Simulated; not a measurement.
# CH₄ (triplet): inputs that go wrong at distance H1–H2 along a hydrogen transfer = 0.829 Å

2 inputs are run for CH₄ (triplet) as typed; the log has to tell whether the result can be used and what must change.

Computed with an electronic-structure code, Gaussian basis. Level: the settings change from run to run.

**1. What is computed**

The geometry derives from fragments relaxed apart (PBE0/def2-TZVP) and kept rigid, so it is no stationary point. A hydrogen atom is moved between rigid fragments.

5 atoms, charge 0, spin multiplicity 3.

Atoms are counted from 1 here; the program's logs count them from 0.

Bond lengths: H1–H2 0.829 Å, H2–C3 1.299 Å, C3–H4 1.079 Å, C3–H5 1.079 Å. Angles: H1–H2–C3 180.0°, H2–C3–H4 112.6°, H2–C3–H5 112.6°, H4–C3–H5 134.8°.

**2. Attempt 1**

in.yaml

```yaml
crystal:
  periodic: [false, false, false]
  atoms:
    - {symbol: H, position_ang: [-1.964765, 0.000000, 0.000000]}
    - {symbol: H, position_ang: [-1.135765, 0.000000, 0.000000]}
    - {symbol: C, position_ang: [0.163235, 0.000000, 0.000000]}
    - {symbol: H, position_ang: [0.577703, 0.000000, 0.996161]}
    - {symbol: H, position_ang: [0.577703, 0.000000, -0.996161]}
basis:
  gaussian: {orbitals: 6-31G}
magnetization: {spin_polarized: false, initial_magnetization: 2}
correlation: {method: fic_mrcisd_q, electrons: outside_noble_gas, active_space: {window: {electrons: 2, orbitals: 1}}}
scf: {lower_state_search: off}
```

Launch:

```bash
$ dft run in.yaml --threads 1 --pin off --events-out ev --progress --plain --max-ram 2393MiB
```

Log:

```text
Functional definition: HF
  name "HF"
  cite "Fock, Z. Phys. 61, 126 (1930) doi:10.1007/BF01340294"
  parent pbe
  exchange = exact_x
  correlation = 0
these checks for a lower state are left out or cut short: stability, starts, cluster_reference, orbital_swaps, neighbouring_geometries, increment
255 factors; integrals over basis functions are off by at most 7.5e-4 eV
mean field evaluation 1: about -1087.7141 eV, gradient 1.0e1 eV
mean field evaluation 2: about -1087.7127 eV, gradient 1.0e1 eV
mean field evaluation 4: about -1088.2021 eV, gradient 9.5e-1 eV
mean field evaluation 8: about -1088.2073 eV, gradient 3.0e-6 eV
mean field -1088.20727357 eV, -39.9908796904 hartree, gradient 6.4e-6 eV, S^2 2.000000; 0 other end points of the search recorded, 0 dependent functions left out
reference -1088.20727357 eV, -39.9908796904 hartree; 6, 4 occupied and 11, 13 virtual orbitals, 255 factors
Error: 2 electrons in 1 orbitals form no window around the highest filled level of the reference
```

Run time: 0.09 s. Hardware: 1 thread of Arm Neoverse V1, shared host.

Diagnosis: The run stopped with an error. The active window can't be built from these electrons and orbitals. To mend it, choose counts that fit the spin, the electrons and the basis.

**3. Attempt 2**

in.yaml

```yaml
crystal:
  periodic: [false, false, false]
  atoms:
    - {symbol: H, position_ang: [-1.964765, 0.000000, 0.000000]}
    - {symbol: H, position_ang: [-1.135765, 0.000000, 0.000000]}
    - {symbol: C, position_ang: [0.163235, 0.000000, 0.000000]}
    - {symbol: H, position_ang: [0.577703, 0.000000, 0.996161]}
    - {symbol: H, position_ang: [0.577703, 0.000000, -0.996161]}
basis:
  gaussian: {orbitals: def2-mTZVP}
magnetization: {spin_polarized: false, initial_magnetization: 2}
hamiltonian: {xc: pbe0}
correlation: {method: sc_nevpt2, electrons: valence, active_space: {window: {electrons: 4, orbitals: 4}}}
```

Same command.

Log:

```text
Error: invalid value for `correlation.active_space`: it starts from restricted Hartree–Fock orbitals; set hamiltonian.xc: hf without magnetization.spin_polarized
```

Wall time 0.03 s (1 thread of Arm Neoverse V1, shared host).

Diagnosis: The run was refused. An active space is asked on a functional's orbitals. To mend it, start from Hartree-Fock.

**4. How the runs ended**

```csv
attempt,level,ended,cause,time
1,"MRCISD+Q(2,1)/6-31G",stopped by an error,the active window can't be built from these electrons and orbitals,0.09 s
2,"NEVPT2(4,4)/def2-mTZVP",refused,an active space is asked on a functional's orbitals,0.03 s
```

1 stopped by an error, 1 refused.
